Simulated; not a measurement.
InAs:
```
InAs
1.0
    0.00000     3.04363     3.04363
    3.04363     0.00000     3.04363
    3.04363     3.04363     0.00000
In As
1 1
Direct
  0.25000   0.25000   0.25000
  0.00000   0.00000   0.00000
```

Relaxed with PBEsol. Special points in fractions of this cell's reciprocal vectors: Γ (0.000, 0.000, 0.000); X (0.500, 0.000, 0.500); U (0.625, 0.250, 0.625); K (0.375, 0.375, 0.750); L (0.500, 0.500, 0.500); W (0.500, 0.250, 0.750).

Q: List the band energies nearest the Fermi level at these points for PBEsol with spin–orbit coupling (plane waves, PAW).

A: In eV from the Fermi level; about four levels below and three above (degenerate sets whole), none deeper than 8.9 eV; points with the same levels are listed once.

```tsv
k	below	above
Γ	-0.50 -0.50 -0.35 -0.35	0.00 0.00 0.00 0.00
X	-2.40 -2.40 -2.39 -2.39	1.37 1.37 1.88 1.88
U	-3.34 -3.33 -2.03 -2.02	1.92 1.92 4.03
L	-1.21 -1.21 -0.96 -0.96	0.72 0.72 4.41 4.41
W	-3.07 -3.00 -2.97 -2.87	3.88 4.06 4.09
```

Space group F-43m (zinc blende). The cell was relaxed with PBEsol under the symmetry of its start. The measured gap is 0.44 eV (E0, Γ; static lattice; as given in arXiv:2302.06325), which this level misses. The Fermi level of a semimetal is unsure by some 0.05 eV on such meshes.

Potentials: the earlier of the program's two PAW sets. The files were generated under PBE; for other functionals the program regenerates the frozen cores, and for LDA and PBEsol the local potential too.
